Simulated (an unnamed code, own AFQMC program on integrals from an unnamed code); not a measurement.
# CHSi (doublet): AFQMC on the coupled-cluster ladder at distance Si1–C2 = 4.450 Å, 6-31G

Aim: compute CHSi (doublet) with auxiliary-field quantum Monte Carlo on the same integrals as coupled cluster, and set the energies side by side.

Method: 6-31G, frozen cores; program: unnamed code, Gaussian basis, and an in-house AFQMC program on its integrals; all values are calculated.

Plan: Full CI; PBE (unrestricted); CCSD(T) on UHF; r2SCAN (unrestricted); PBE0 (unrestricted); Full CI; B3LYP (unrestricted); Full CI (quartet); wB97M-V (unrestricted); B2PLYP (unrestricted); CCSDT(Q) on UHF; Phaseless AFQMC, CISD trial on UHF; CCSD(T) on ROHF; Full CI in the symmetry of the determinant; Full CI; CCSDT(Q) on ROHF; CCSDTQ on ROHF; Phaseless AFQMC, first-order trial on ROHF.

11 further runs of the same task are left out: 11 that didn't finish.

## (1) The system

The geometry derives from a PBE0/def2-TZVP stationary point (not a proven minimum). One bond is set to the value named and the two fragments are kept rigid.

3 atoms, charge 0, spin multiplicity 2.

Atoms are counted from 1 here; the program's logs count them from 0.

Bond lengths: C2–H3 1.079 Å.

## (2) Full CI

in.yaml

```yaml
crystal:
  periodic: [false, false, false]
  atoms:
    - {symbol: Si, position_ang: [0.000000, 0.000000, 3.326474]}
    - {symbol: C, position_ang: [0.000000, 0.000000, -1.123526]}
    - {symbol: H, position_ang: [0.000000, 0.000000, -2.202949]}
basis:
  gaussian: {orbitals: 6-31G}
magnetization: {spin_polarized: false, initial_magnetization: 1}
correlation: {method: fci, electrons: outside_noble_gas}
```

Started as:

```sh
dft run in.yaml --threads 1 --pin off --events-out ev --progress --plain --max-ram 16896MiB --backend cuda --devices 0, --max-vram 18GiB
```

Log, shortened:

```text
Functional definition: HF
  name "HF"
  cite "Fock, Z. Phys. 61, 126 (1930) doi:10.1007/BF01340294"
  parent pbe
[...]
480 factors; integrals over basis functions are off by at most 5.9e-8 eV
[...]
mean field -8898.70375154 eV, -327.0213311109 hartree, gradient 1.2e-6 eV, S^2 0.750000; 20 other end points of the search recorded, 0 dependent functions left out
[...]
determinant -8898.70375154 eV, -327.0213311109 hartree, with singles and doubles -8901.54195192 eV, -327.1256330512 hartree
determinant -8898.69236869 eV, -327.0209127989 hartree, with singles and doubles -8901.53410866 eV, -327.1253448168 hartree
determinant -8898.51287029 eV, -327.0143163547 hartree, with singles and doubles -8901.38821529 eV, -327.1199833344 hartree
determinant -8895.72623704 eV, -326.9119094715 hartree, with singles and doubles -8901.29697377 eV, -327.1166302703 hartree
determinant -8895.29602580 eV, -326.8960995000 hartree, with singles and doubles -8898.14469730 eV, -327.0007862467 hartree
determinant -8895.26863663 eV, -326.8950929663 hartree, with singles and doubles -8898.07093107 eV, -326.9980753878 hartree
determinant -8898.70375154 eV, -327.0213311109 hartree, with no singles and doubles
determinant -8898.69236869 eV, -327.0209127989 hartree, with singles and doubles -8901.56170848 eV, -327.1263590912 hartree
determinant -8898.51287029 eV, -327.0143163547 hartree, with singles and doubles -8901.42615872 eV, -327.1213777297 hartree
determinant -8895.72623704 eV, -326.9119094715 hartree, with singles and doubles -8902.41568626 eV, -327.1577421958 hartree
unrestricted determinant -8899.87512140 eV, -327.0643781594 hartree, S^2 2.0647
6 core orbitals not correlated: weight in the atoms' cores, before any rotation towards them, 1.000 or more for the frozen orbitals, at most 0.000 for the correlated occupied ones
reference -8898.70375154 eV, -327.0213311109 hartree; 5, 4 occupied and 13, 14 virtual orbitals, 480 factors
state -8902.72599671 eV, -327.1691458948 hartree
6 core orbitals not correlated: weight in the atoms' cores, before any rotation towards them, 1.000 or more for the frozen orbitals, at most 0.000 for the correlated occupied ones
state -8902.72743053 eV, -327.1691985865 hartree
Total energy: -8902.72743053 eV, -327.1691985865 hartree
```

It took 59 s on 1 × NVIDIA H100 80GB HBM3 with 1 thread of AMD EPYC 7R13 (Zen 3), shared host; peak host memory 1.5 GiB.

From the report: 6,554,240 determinants, symmetry B2.

## (3) PBE (unrestricted)

in.yaml: that of step 2 with these lines changed.

```diff
@@ -8,3 +8,4 @@
   gaussian: {orbitals: 6-31G}
-magnetization: {spin_polarized: false, initial_magnetization: 1}
-correlation: {method: fci, electrons: outside_noble_gas}
+magnetization: {spin_polarized: true, initial_magnetization: 1}
+hamiltonian: {xc: {name: PBE}}
+output: {orbitals: {seedname: orbitals}}
```

Started as:

```sh
dft run in.yaml --threads 1 --pin off --events-out ev --progress --plain --max-ram 5632MiB --backend cpu
```

Log, shortened:

```text
Functional definition: PBE
  name "PBE"
  cite "Perdew, Burke & Ernzerhof, Phys. Rev. Lett. 77, 3865 (1996) doi:10.1103/PhysRevLett.77.3865"
  parent pbe
[...]
299 factors; integrals over basis functions are off by at most 3.2e-4 eV
[...]
mean field -8914.53983855 eV, -327.6032965748 hartree, gradient 2.2e-6 eV, S^2 1.842832; 22 other end points of the search recorded, 0 dependent functions left out
reference -8914.53987322 eV, -327.6032978488 hartree; 11, 10 occupied and 13, 14 virtual orbitals, 299 factors
Total energy: -8914.53987322 eV, -327.6032978488 hartree
```

It took 6.5 s on 1 thread of AMD EPYC 7R13 (Zen 3), shared host; peak memory 1.5 GiB.

From the report: ⟨S²⟩ of the determinant 1.843 (pure doublet: 0.75). The determinant is far from a pure spin state, so its energy mixes those of several spin states (harmless only where they are near-degenerate, as at dissociation).

## (4) CCSD(T) on UHF

in.yaml: that of step 3 with these lines changed.

```diff
@@ -9,3 +9,2 @@
 magnetization: {spin_polarized: true, initial_magnetization: 1}
-hamiltonian: {xc: {name: PBE}}
-output: {orbitals: {seedname: orbitals}}
+correlation: {method: ccsd_t, electrons: outside_noble_gas, hamiltonian_folder: ham}
```

Started as:

```sh
dft run in.yaml --threads 1 --pin off --events-out ev --progress --plain --max-ram 16896MiB --backend cuda --devices 0, --max-vram 18GiB
```

Log, shortened:

```text
Functional definition: HF
  name "HF"
  cite "Fock, Z. Phys. 61, 126 (1930) doi:10.1007/BF01340294"
  parent pbe
[...]
299 factors; integrals over basis functions are off by at most 3.2e-4 eV
[...]
mean field -8900.84499633 eV, -327.1000204059 hartree, gradient 3.1e-6 eV, S^2 2.749180; 26 other end points of the search recorded, 0 dependent functions left out
determinant -8900.84499633 eV, -327.1000204059 hartree, with singles and doubles -8902.63968438 eV, -327.1659739752 hartree
determinant -8900.83803201 eV, -327.0997644717 hartree, with singles and doubles -8902.62693747 eV, -327.1655055347 hartree
determinant -8900.41744497 eV, -327.0843081832 hartree, with singles and doubles -8902.66858345 eV, -327.1670359962 hartree
determinant -8900.34443758 eV, -327.0816252109 hartree, with singles and doubles -8902.58864495 eV, -327.1640983107 hartree
[...]
determinant -8899.71025171 eV, -327.0583193102 hartree, with singles and doubles -8902.51767874 eV, -327.1614903506 hartree
determinant -8899.70552040 eV, -327.0581454376 hartree, with singles and doubles -8902.51709469 eV, -327.1614688871 hartree
determinant -8899.70520705 eV, -327.0581339223 hartree, with singles and doubles -8902.51266847 eV, -327.1613062265 hartree
determinant -8899.69990043 eV, -327.0579389077 hartree, with singles and doubles -8902.51186704 eV, -327.1612767745 hartree
6 core orbitals not correlated: weight in the atoms' cores, before any rotation towards them, 1.000 or more for the frozen orbitals, at most 0.000 for the correlated occupied ones
reference -8900.33966184 eV, -327.0814497058 hartree; 5, 4 occupied and 13, 14 virtual orbitals, 299 factors
second order -1.59808645 eV of doubles, -0.00000000 eV of singles
cycle   1  -2.35373301 eV  change   -2.9e-6 eV  update   7.1e-6
perturbative correction -0.02379286 eV, -0.0008743716 hartree
Total energy: -8902.71718772 eV, -327.1688221701 hartree
```

Wall time 12 s (1 × NVIDIA H100 80GB HBM3 with 1 thread of AMD EPYC 7R13 (Zen 3), shared host); peak host memory 1.5 GiB.

From the report: ⟨S²⟩ of the determinant 1.753 (pure doublet: 0.75); correlation -2.3775 eV; T1 0.006; largest double amplitude 0.11. The determinant is far from a pure spin state, so its energy mixes those of several spin states (harmless only where they are near-degenerate, as at dissociation).

This run also writes the integrals to the folder ham.

## (5) r2SCAN (unrestricted)

in.yaml: that of step 4 with these lines changed.

```diff
@@ -9,2 +9,2 @@
 magnetization: {spin_polarized: true, initial_magnetization: 1}
-correlation: {method: ccsd_t, electrons: outside_noble_gas, hamiltonian_folder: ham}
+hamiltonian: {xc: {name: r2SCAN}}
```

Started as:

```sh
dft run in.yaml --threads 1 --pin off --events-out ev --progress --plain --max-ram 5632MiB --backend cpu
```

Log, shortened:

```text
Functional definition: r2SCAN
  name "r2SCAN"
  cite "Furness, Kaplan, Ning, Perdew & Sun, J. Phys. Chem. Lett. 11, 8208 (2020) doi:10.1021/acs.jpclett.0c02405"
  cite "Furness, Kaplan, Ning, Perdew & Sun, J. Phys. Chem. Lett. 11, 9248 (2020) doi:10.1021/acs.jpclett.0c03077"
  parent r2scan
[...]
299 factors; integrals over basis functions are off by at most 3.2e-4 eV
[...]
mean field -8918.69174409 eV, -327.7558762890 hartree, gradient 4.2e-6 eV, S^2 2.069236; 20 other end points of the search recorded, 0 dependent functions left out
reference -8918.69175467 eV, -327.7558766778 hartree; 11, 10 occupied and 13, 14 virtual orbitals, 299 factors
Total energy: -8918.69175467 eV, -327.7558766778 hartree
```

Run time: 13 s. Hardware: 1 thread of AMD EPYC 7R13 (Zen 3), shared host; peak memory 1.5 GiB.

From the report: ⟨S²⟩ of the determinant 2.069 (pure doublet: 0.75). The determinant is far from a pure spin state, so its energy mixes those of several spin states (harmless only where they are near-degenerate, as at dissociation).

## (6) PBE0 (unrestricted)

in.yaml: that of step 5 with these lines changed.

```diff
@@ -9,2 +9,3 @@
 magnetization: {spin_polarized: true, initial_magnetization: 1}
-hamiltonian: {xc: {name: r2SCAN}}
+hamiltonian: {xc: {name: PBE0}}
+output: {orbitals: {seedname: orbitals}}
```

The command is unchanged.

Log, shortened:

```text
Functional definition: PBE0
  name "PBE0"
  cite "Adamo & Barone, J. Chem. Phys. 110, 6158 (1999) doi:10.1063/1.478522"
  cite "Perdew, Burke & Ernzerhof, Phys. Rev. Lett. 77, 3865 (1996) doi:10.1103/PhysRevLett.77.3865"
  parent pbe
[...]
299 factors; integrals over basis functions are off by at most 3.2e-4 eV
[...]
mean field -8915.53978185 eV, -327.6400438132 hartree, gradient 2.4e-6 eV, S^2 1.917504; 15 other end points of the search recorded, 0 dependent functions left out
reference -8915.53980769 eV, -327.6400447625 hartree; 11, 10 occupied and 13, 14 virtual orbitals, 299 factors
Total energy: -8915.53980769 eV, -327.6400447625 hartree
```

Wall time 4.1 s (1 thread of AMD EPYC 7R13 (Zen 3), shared host); peak memory 1.5 GiB.

From the report: ⟨S²⟩ of the determinant 1.918 (pure doublet: 0.75). The determinant is far from a pure spin state, so its energy mixes those of several spin states (harmless only where they are near-degenerate, as at dissociation).

## (7) Full CI

in.yaml

```yaml
hamiltonian:
  integrals:
    folder: ../ham
correlation: {method: fci}
```

Started as:

```sh
dft run in.yaml --threads 1 --pin off --events-out ev --progress --plain --max-ram 16896MiB --backend cuda --devices 0, --max-vram 18GiB
```

Log:

```text
Functional definition: HF
  name "HF"
  cite "Fock, Z. Phys. 61, 126 (1930) doi:10.1007/BF01340294"
  parent pbe
  exchange = exact_x
  correlation = 0
reference -8900.33966184 eV, -327.0814497058 hartree; 5, 4 occupied and 13, 14 virtual orbitals, 299 factors
state -8902.72750803 eV, -327.1692014348 hartree
Total energy: -8902.72750803 eV, -327.1692014348 hartree
```

Wall time 15 s (1 × NVIDIA H100 80GB HBM3 with 1 thread of AMD EPYC 7R13 (Zen 3), shared host); peak host memory 1.5 GiB.

From the report: 6,554,240 determinants.

## (8) B3LYP (unrestricted)

in.yaml

```yaml
crystal:
  periodic: [false, false, false]
  atoms:
    - {symbol: Si, position_ang: [0.000000, 0.000000, 3.326474]}
    - {symbol: C, position_ang: [0.000000, 0.000000, -1.123526]}
    - {symbol: H, position_ang: [0.000000, 0.000000, -2.202949]}
basis:
  gaussian: {orbitals: 6-31G}
magnetization: {spin_polarized: true, initial_magnetization: 1}
hamiltonian: {xc: {name: B3LYP}}
```

Started as:

```sh
dft run in.yaml --threads 1 --pin off --events-out ev --progress --plain --max-ram 5632MiB --backend cpu
```

Log, shortened:

```text
Functional definition: B3LYP
  name "B3LYP"
  cite "Stephens, Devlin, Chabalowski & Frisch, J. Phys. Chem. 98, 11623 (1994) doi:10.1021/j100096a001"
  cite "Becke, Phys. Rev. A 38, 3098 (1988) doi:10.1103/PhysRevA.38.3098"
  cite "Lee, Yang & Parr, Phys. Rev. B 37, 785 (1988) doi:10.1103/PhysRevB.37.785"
  cite "Vosko, Wilk & Nusair, Can. J. Phys. 58, 1200 (1980) doi:10.1139/p80-159"
[...]
299 factors; integrals over basis functions are off by at most 3.2e-4 eV
[...]
mean field -8920.94894858 eV, -327.8388270240 hartree, gradient 4.6e-6 eV, S^2 1.761030; 27 other end points of the search recorded, 0 dependent functions left out
reference -8920.94917594 eV, -327.8388353794 hartree; 11, 10 occupied and 13, 14 virtual orbitals, 299 factors
Total energy: -8920.94917594 eV, -327.8388353794 hartree
```

It took 7.5 s on 1 thread of AMD EPYC 7R13 (Zen 3), shared host; peak memory 1.5 GiB.

From the report: ⟨S²⟩ of the determinant 1.761 (pure doublet: 0.75). The determinant is far from a pure spin state, so its energy mixes those of several spin states (harmless only where they are near-degenerate, as at dissociation).

## (9) Full CI (quartet)

in.yaml: that of step 8 with these lines changed.

```diff
@@ -8,3 +8,3 @@
   gaussian: {orbitals: 6-31G}
-magnetization: {spin_polarized: true, initial_magnetization: 1}
-hamiltonian: {xc: {name: B3LYP}}
+magnetization: {spin_polarized: false, initial_magnetization: 3}
+correlation: {method: fci, electrons: outside_noble_gas}
```

Started as:

```sh
dft run in.yaml --threads 1 --pin off --events-out ev --progress --plain --max-ram 16896MiB --backend cuda --devices 0, --max-vram 18GiB
```

Log, shortened:

```text
Functional definition: HF
  name "HF"
  cite "Fock, Z. Phys. 61, 126 (1930) doi:10.1007/BF01340294"
  parent pbe
[...]
480 factors; integrals over basis functions are off by at most 5.9e-8 eV
[...]
mean field -8900.30709036 eV, -327.0802527260 hartree, gradient 1.9e-6 eV, S^2 3.750000; 19 other end points of the search recorded, 0 dependent functions left out
[...]
determinant -8900.30709036 eV, -327.0802527260 hartree, with singles and doubles -8902.69213973 eV, -327.1679016735 hartree
determinant -8900.22313800 eV, -327.0771675336 hartree, with singles and doubles -8902.61402488 eV, -327.1650310059 hartree
determinant -8900.21759528 eV, -327.0769638425 hartree, with singles and doubles -8902.60834832 eV, -327.1648223960 hartree
determinant -8900.30709036 eV, -327.0802527260 hartree, with singles and doubles -8902.69181368 eV, -327.1678896914 hartree
determinant -8900.22313800 eV, -327.0771675336 hartree, with singles and doubles -8902.61414458 eV, -327.1650354046 hartree
determinant -8900.21759528 eV, -327.0769638425 hartree, with singles and doubles -8902.60854318 eV, -327.1648295571 hartree
6 core orbitals not correlated: weight in the atoms' cores, before any rotation towards them, 1.000 or more for the frozen orbitals, at most 0.000 for the correlated occupied ones
reference -8900.30709036 eV, -327.0802527260 hartree; 6, 3 occupied and 12, 15 virtual orbitals, 480 factors
state -8902.72566723 eV, -327.1691337867 hartree
Total energy: -8902.72566723 eV, -327.1691337867 hartree
```

It took 13 s on 1 × NVIDIA H100 80GB HBM3 with 1 thread of AMD EPYC 7R13 (Zen 3), shared host; peak host memory 1.5 GiB.

From the report: 3,786,944 determinants, symmetry B1.

## (10) wB97M-V (unrestricted)

in.yaml: that of step 9 with these lines changed.

```diff
@@ -8,3 +8,4 @@
   gaussian: {orbitals: 6-31G}
-magnetization: {spin_polarized: false, initial_magnetization: 3}
-correlation: {method: fci, electrons: outside_noble_gas}
+magnetization: {spin_polarized: true, initial_magnetization: 1}
+hamiltonian: {xc: {name: wB97M-V}}
+output: {orbitals: {seedname: orbitals}}
```

Started as:

```sh
dft run in.yaml --threads 1 --pin off --events-out ev --progress --plain --max-ram 5632MiB --backend cpu
```

Log, shortened:

```text
Functional definition: wB97M-V
  name "wB97M-V"
  cite "Mardirossian & Head-Gordon, J. Chem. Phys. 144, 214110 (2016) doi:10.1063/1.4952647"
  cite "Becke, J. Chem. Phys. 107, 8554 (1997) doi:10.1063/1.475007"
  cite "Vydrov & Van Voorhis, J. Chem. Phys. 133, 244103 (2010) doi:10.1063/1.3521275"
  # Of w^i u^j: cxij and so on, Table III.
[...]
  gx(w, u) = 1 - cx + cx01*u + cx10*w
  gss(w, u) = css00 + css04*u^4 + css10*w + css20*w^2 + css43*w^4*u^3
  gos(w, u) = cos00 + cos10*w + (cos20 + cos21*u)*w^2 + (cos60 + cos61*u)*w^6
[...]
      + integral(e_c_pw_mod_opposite_spin*gos(b97_w_opposite, b97_u_opposite)) + vv10(b, c)
299 factors; integrals over basis functions are off by at most 3.2e-4 eV
116 factors; integrals over basis functions are off by at most 3.3e-6 eV
[...]
mean field -8919.30160811 eV, -327.7782883784 hartree, gradient 1.8e-6 eV, S^2 1.750800; 9 other end points of the search recorded, 0 dependent functions left out
reference -8919.30163925 eV, -327.7782895228 hartree; 11, 10 occupied and 13, 14 virtual orbitals, 299 factors
Total energy: -8919.30163925 eV, -327.7782895228 hartree
```

It took 13 s on 1 thread of AMD EPYC 7R13 (Zen 3), shared host; peak memory 1.5 GiB.

From the report: ⟨S²⟩ of the determinant 1.751 (pure doublet: 0.75). The determinant is far from a pure spin state, so its energy mixes those of several spin states (harmless only where they are near-degenerate, as at dissociation).

## (11) B2PLYP (unrestricted)

in.yaml: that of step 10 with these lines changed.

```diff
@@ -9,3 +9,3 @@
 magnetization: {spin_polarized: true, initial_magnetization: 1}
-hamiltonian: {xc: {name: wB97M-V}}
-output: {orbitals: {seedname: orbitals}}
+hamiltonian: {xc: {name: B2PLYP}}
+correlation: {electrons: outside_noble_gas}
```

Launched as before.

Log, shortened:

```text
Functional definition: B2PLYP
  name "B2PLYP"
  cite "Grimme, J. Chem. Phys. 124, 034108 (2006) doi:10.1063/1.2148954"
  cite "Becke, Phys. Rev. A 38, 3098 (1988) doi:10.1103/PhysRevA.38.3098"
  cite "Lee, Yang & Parr, Phys. Rev. B 37, 785 (1988) doi:10.1103/PhysRevB.37.785"
[...]
299 factors; integrals over basis functions are off by at most 3.2e-4 eV
[...]
mean field -8914.70939507 eV, -327.6095276617 hartree, gradient 8.0e-6 eV, S^2 1.884486; 11 other end points of the search recorded, 0 dependent functions left out
6 core orbitals not correlated: weight in the atoms' cores, before any rotation towards them, 1.000 or more for the frozen orbitals, at most 0.000 for the correlated occupied ones
reference -8914.70953814 eV, -327.6095329194 hartree; 5, 4 occupied and 13, 14 virtual orbitals, 299 factors
second order -1.96620290 eV of doubles, -0.00000000 eV of singles
Total energy: -8915.24041292 eV, -327.6290422078 hartree
```

Run time: 2.9 s. Hardware: 1 thread of AMD EPYC 7R13 (Zen 3), shared host; peak memory 1.5 GiB.

From the report: ⟨S²⟩ of the determinant 1.884 (pure doublet: 0.75). The determinant is far from a pure spin state, so its energy mixes those of several spin states (harmless only where they are near-degenerate, as at dissociation).

## (12) CCSDT(Q) on UHF

in.yaml: that of step 11 with these lines changed.

```diff
@@ -9,3 +9,2 @@
 magnetization: {spin_polarized: true, initial_magnetization: 1}
-hamiltonian: {xc: {name: B2PLYP}}
-correlation: {electrons: outside_noble_gas}
+correlation: {method: ccsdt_q, electrons: outside_noble_gas}
```

Started as:

```sh
dft run in.yaml --threads 1 --pin off --events-out ev --progress --plain --max-ram 16896MiB --backend cuda --devices 0, --max-vram 18GiB
```

Log, shortened:

```text
Functional definition: HF
  name "HF"
  cite "Fock, Z. Phys. 61, 126 (1930) doi:10.1007/BF01340294"
  parent pbe
[...]
480 factors; integrals over basis functions are off by at most 5.9e-8 eV
[...]
mean field -8900.84500050 eV, -327.1000205588 hartree, gradient 3.2e-6 eV, S^2 2.749179; 25 other end points of the search recorded, 0 dependent functions left out
determinant -8900.84500050 eV, -327.1000205588 hartree, with singles and doubles -8902.63968560 eV, -327.1659740200 hartree
determinant -8900.83803614 eV, -327.0997646233 hartree, with singles and doubles -8902.62693793 eV, -327.1655055518 hartree
determinant -8900.41743621 eV, -327.0843078612 hartree, with singles and doubles -8902.66856901 eV, -327.1670354658 hartree
determinant -8900.34443553 eV, -327.0816251355 hartree, with singles and doubles -8902.58864279 eV, -327.1640982311 hartree
[...]
determinant -8899.70551513 eV, -327.0581452440 hartree, with singles and doubles -8902.51709696 eV, -327.1614689705 hartree
determinant -8899.70520390 eV, -327.0581338065 hartree, with singles and doubles -8902.51266075 eV, -327.1613059426 hartree
determinant -8899.69989611 eV, -327.0579387487 hartree, with singles and doubles -8902.51185881 eV, -327.1612764719 hartree
6 core orbitals not correlated: weight in the atoms' cores, before any rotation towards them, 1.000 or more for the frozen orbitals, at most 0.000 for the correlated occupied ones
reference -8900.33964895 eV, -327.0814492319 hartree; 5, 4 occupied and 13, 14 virtual orbitals, 480 factors
second order -1.59812087 eV of doubles, -0.00000000 eV of singles
cycle   1  -2.05657932 eV  change   -4.6e-1 eV  update   6.4e-2
[...]
cycle  72  -2.38612734 eV  change   -1.3e-9 eV  update   9.4e-7
perturbative correction -0.00097507 eV, -0.0000358332 hartree
Total energy: -8902.72675136 eV, -327.1691736275 hartree
```

Run time: 37 s. Hardware: 1 × NVIDIA H100 80GB HBM3 with 1 thread of AMD EPYC 7R13 (Zen 3), shared host; peak host memory 1.5 GiB.

From the report: ⟨S²⟩ of the determinant 1.753 (pure doublet: 0.75); correlation -2.3871 eV; T1 0.006; largest double amplitude 0.11. The determinant is far from a pure spin state, so its energy mixes those of several spin states (harmless only where they are near-degenerate, as at dissociation).

(Part 1 of 2 ends here.)
